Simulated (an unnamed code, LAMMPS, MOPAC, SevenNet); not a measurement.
**Zinc-blende ZnS, lattice constant a**

Reference value: 5.41 Å (measured, room temperature, not corrected to a static lattice; as tabulated in Albrecht et al. (1997), arXiv:cond-mat/9706128).

```tsv
level (code)	value (Å)	difference (%)
Stillinger–Weber CdTeZnSeHgS0.sw (LAMMPS)	5.406	-0.07
MNDO semi-empirical Hartree-Fock (MOPAC)	5.427	+0.31
SevenNet-l3i5	5.450	+0.74
LDA (unnamed code)	5.296	-2.11
PBE (unnamed code)	5.443	+0.61
PBE-D3(BJ) (unnamed code)	5.375	-0.65
r²SCAN+rVV10 (unnamed code)	5.368	-0.78
B3LYP (VWN-RPA form) (unnamed code)	5.495	+1.57
Hartree–Fock (unnamed code)	5.588	+3.29
```

Leaving aside Stillinger–Weber CdTeZnSeHgS0.sw (doubt noted below): The reference is not for a static lattice or low temperature, so close values are not ranked against it. Off by more than 1.25 %, or 1.75 % on the side where a correction would as a rule narrow the miss (bounds picked here): Hartree–Fock (+3.29 %), LDA (-2.11 %), B3LYP (VWN-RPA form) (+1.57 %).

Published values of wave-function and many-body methods: 5.591 Å (published HF value, static lattice; Albrecht et al. (1997), arXiv:cond-mat/9706128).

The measured value isn't corrected to a static lattice, so vibrations enter the comparison. A static lattice is as a rule a little smaller than the measured one.  Stillinger–Weber CdTeZnSeHgS0.sw: the potential file covers more elements than this solid holds. MNDO semi-empirical Hartree-Fock (MOPAC): the method was fitted mainly to molecules. MNDO semi-empirical Hartree-Fock (MOPAC): the run uses a supercell at the zone centre in place of a k mesh. Hartree–Fock: the lattice constant is 3.29 % above the measured one and close to the published HF value (5.591 Å), so the overestimate is the level's own. Cutoffs and k meshes differ between the levels. The unnamed code's density-functional and Hartree–Fock values are scalar-relativistic unless marked +SOC, with PAW data made under PBE.

Empirical potentials (Stillinger–Weber CdTeZnSeHgS0.sw) are fitted to chosen data: where that held the value shown, agreement is built in, and what lay outside the fit can be far off. Machine-learned potentials (SevenNet-l3i5) are trained on DFT data: a solid inside that data is no test of them.

Differences are worked out from the printed values.

The unnamed code is a program for electronic structure.
